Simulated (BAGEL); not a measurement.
# CH2N2 (SMILES N#CN) at HF/3-21G (density fitting with cc-pvqz-jkfit)

Aim: the vertical singlet–triplet gap of CH2N2 at HF/3-21G (density fitting with cc-pvqz-jkfit), from 2 runs. 

Program for the calculation: BAGEL 1.2.2.

**What was measured.**

From NIST CCCBDB, for the gas: dipole moment 4.32 D.

How close the calculation comes is told below.

### Step 1. The molecule

CH2N2: 5 atoms, total charge 0, spin state singlet. SMILES: `N#CN`. The coordinates come from a PBE0-D4/def2-TZVP relaxation.

Bond lengths: N1–C2 1.154 Å, C2–N3 1.335 Å, N3–H4 1.009 Å, N3–H5 1.009 Å. Angles: N1–C2–N3 177.4°, C2–N3–H4 115.2°, C2–N3–H5 115.2°, H4–N3–H5 113.6°.

### Step 2. The energy at HF/3-21G (density fitting with cc-pvqz-jkfit)

Contents of job.json:

```json
{ "bagel": [

{
  "title": "molecule",
  "basis": "3-21g",
  "df_basis": "cc-pvqz-jkfit",
  "angstrom": true,
  "geometry": [
    { "atom": "N", "xyz": [    0.447810,   -1.270520,    1.345510 ] },
    { "atom": "C", "xyz": [    0.216740,   -0.523780,    0.496350 ] },
    { "atom": "N", "xyz": [   -0.007960,    0.313840,   -0.518670 ] },
    { "atom": "H", "xyz": [   -0.900000,    0.205110,   -0.976640 ] },
    { "atom": "H", "xyz": [    0.243420,    1.275350,   -0.346570 ] }
  ]
},
{ "title": "hf" },
{ "title": "print", "file": "orbitals.molden", "orbitals": true }

]}
```

Started as:

```sh
$ BAGEL_NUM_THREADS=1 BAGEL job.json > job.out
```

Standard output:

```text
* using 1 threads per process

  ===============================================================
  ===============================================================

  *** Geometry ***

  { "atom" : "N", "xyz" : [      0.846238,     -2.400935,      2.542645 ] },
  { "atom" : "C", "xyz" : [      0.409579,     -0.989801,      0.937966 ] },
  { "atom" : "N", "xyz" : [     -0.015042,      0.593072,     -0.980144 ] },
  { "atom" : "H", "xyz" : [     -1.700754,      0.387602,     -1.845582 ] },
  { "atom" : "H", "xyz" : [      0.459997,      2.410062,     -0.654922 ] },

  Number of auxiliary basis functions:      420

  Since a DF basis is specified, we compute 2- and 3-index integrals:
    o Being stored without compression. Storage requirement is 0.003 GB

  Number of basis functions:       31
  Number of electrons      :       22

    * METHOD: MOLECULE                             0.09

  *** RHF ***

  === Nuclear Repulsion ===
    59.5965203002

      * DIIS with orbital gradients will be used.

  === RHF iteration (3-21g) ===
      0       -146.92726145          0.04243029           0.01
      1       -146.99174683          0.03686719           0.01
      2       -147.07815132          0.00409875           0.01
      3       -147.08027255          0.00196707           0.01
      4       -147.08074711          0.00051176           0.01
      5       -147.08080968          0.00020224           0.01
      6       -147.08082079          0.00009560           0.01
      7       -147.08082375          0.00004290           0.01
      8       -147.08082444          0.00002143           0.01
      9       -147.08082451          0.00000626           0.01
     10       -147.08082452          0.00000181           0.01
     11       -147.08082452          0.00000067           0.01
     12       -147.08082452          0.00000021           0.01
     13       -147.08082452          0.00000006           0.01
     14       -147.08082452          0.00000003           0.01
     15       -147.08082452          0.00000002           0.01
     16       -147.08082452          0.00000001           0.01
    * SCF iteration converged.

    * Permanent dipole moment:
           (    0.734633,    -1.330982,     0.927680) a.u.

    * METHOD: HF                                   0.17

    * METHOD: PRINT                                0.00

  ===============================================================
```

Wall time 0.42 s (1 thread of Arm Neoverse V2, shared host); peak memory 0.083 GiB.

### Step 3. The triplet at the same level

Contents of hf.json:

```json
{ "bagel" : [

{
  "title" : "molecule",
  "basis" : "3-21g",
  "df_basis" : "cc-pvqz-jkfit",
  "angstrom" : "true",
  "geometry" : [
    { "atom" : "N", "xyz" : [    0.447810,   -1.270520,    1.345510 ] },
    { "atom" : "C", "xyz" : [    0.216740,   -0.523780,    0.496350 ] },
    { "atom" : "N", "xyz" : [   -0.007960,    0.313840,   -0.518670 ] },
    { "atom" : "H", "xyz" : [   -0.900000,    0.205110,   -0.976640 ] },
    { "atom" : "H", "xyz" : [    0.243420,    1.275350,   -0.346570 ] }
  ]
},
{ "title" : "uhf", "nopen" : 2 },
{ "title" : "print", "file" : "orbitals.molden", "orbitals" : "true" }

]}
```

Started as:

```sh
$ BAGEL_NUM_THREADS=1 BAGEL hf.json > hf.out
```

Standard output:

```text
* using 1 threads per process

  ===============================================================
  ===============================================================

  *** Geometry ***

  { "atom" : "N", "xyz" : [      0.846238,     -2.400935,      2.542645 ] },
  { "atom" : "C", "xyz" : [      0.409579,     -0.989801,      0.937966 ] },
  { "atom" : "N", "xyz" : [     -0.015042,      0.593072,     -0.980144 ] },
  { "atom" : "H", "xyz" : [     -1.700754,      0.387602,     -1.845582 ] },
  { "atom" : "H", "xyz" : [      0.459997,      2.410062,     -0.654922 ] },

  Number of auxiliary basis functions:      420

  Since a DF basis is specified, we compute 2- and 3-index integrals:
    o Being stored without compression. Storage requirement is 0.003 GB

  Number of basis functions:       31
  Number of electrons      :       22

    * METHOD: MOLECULE                             0.09

  *** Open-shell HF ***

  === Nuclear Repulsion ===
    59.5965203002

      * DIIS with orbital gradients will be used.

  === UHF iteration (3-21g) ===
      0       -146.69845546          0.06590228           0.02
      1       -146.79339391          0.04825453           0.02
      2       -146.82782214          0.03324712           0.02
      3       -146.85286573          0.00488470           0.02
      4       -146.85578040          0.00307619           0.02
      5       -146.85773455          0.00226693           0.02
      6       -146.85925158          0.00075621           0.02
      7       -146.85954364          0.00032599           0.02
      8       -146.85959604          0.00026275           0.02
      9       -146.85962657          0.00021138           0.02
     10       -146.85966052          0.00013970           0.02
     11       -146.85966594          0.00006762           0.02
     12       -146.85966725          0.00004722           0.02
     13       -146.85966793          0.00003546           0.02
     14       -146.85966837          0.00002856           0.02
     15       -146.85966888          0.00001919           0.02
     16       -146.85966914          0.00000998           0.02
     17       -146.85966921          0.00000542           0.02
     18       -146.85966924          0.00000332           0.02
     19       -146.85966924          0.00000169           0.02
     20       -146.85966924          0.00000116           0.02
     21       -146.85966924          0.00000075           0.02
     22       -146.85966925          0.00000052           0.02
     23       -146.85966925          0.00000037           0.02
     24       -146.85966925          0.00000029           0.02
     25       -146.85966925          0.00000025           0.02
     26       -146.85966925          0.00000024           0.02
     27       -146.85966925          0.00000022           0.02
     28       -146.85966925          0.00000022           0.02
     29       -146.85966925          0.00000022           0.02
     30       -146.85966925          0.00000021           0.02
     31       -146.85966925          0.00000021           0.02
     32       -146.85966925          0.00000018           0.02
     33       -146.85966925          0.00000016           0.02
     34       -146.85966925          0.00000013           0.02
     35       -146.85966925          0.00000011           0.02
     36       -146.85966925          0.00000008           0.02
     37       -146.85966925          0.00000005           0.02
     38       -146.85966925          0.00000003           0.02
     39       -146.85966925          0.00000002           0.02
     40       -146.85966925          0.00000001           0.02
     41       -146.85966925          0.00000001           0.02
     42       -146.85966925          0.00000001           0.02
    * SCF iteration converged.

    * S^2 (UHF) is 2.0210

    * Permanent dipole moment:
           (    0.672156,    -1.312796,     1.010111) a.u.

    * METHOD: UHF                                  0.78

    * METHOD: PRINT                                0.00

  ===============================================================
```

Run time: 1.1 s. Hardware: 1 thread of Arm Neoverse V2, shared host; peak memory 0.083 GiB.

### Step 4. What came out

At HF/3-21G (density fitting with cc-pvqz-jkfit):

| quantity | value |
| --- | --- |
| singlet: total energy | -147.08082 Eh |
| singlet: dipole moment | 4.53 D |
| singlet: HOMO energy | -10.94 eV |
| singlet: LUMO energy | 6.00 eV |
| singlet: HOMO–LUMO gap | 16.93 eV |
| triplet: total energy | -146.85967 Eh |
| triplet: dipole moment | 4.54 D |
| triplet: ⟨S²⟩ | 2.021 |
| vertical energy of the triplet above the singlet | 6.018 eV |

In words: At this shape the triplet lies 6.02 eV (139 kcal/mol) above the singlet. At HF/3-21G: Experiment gives 4.32 D for the dipole moment (NIST CCCBDB), so the computed value is 0.21 D (5 %) too high.
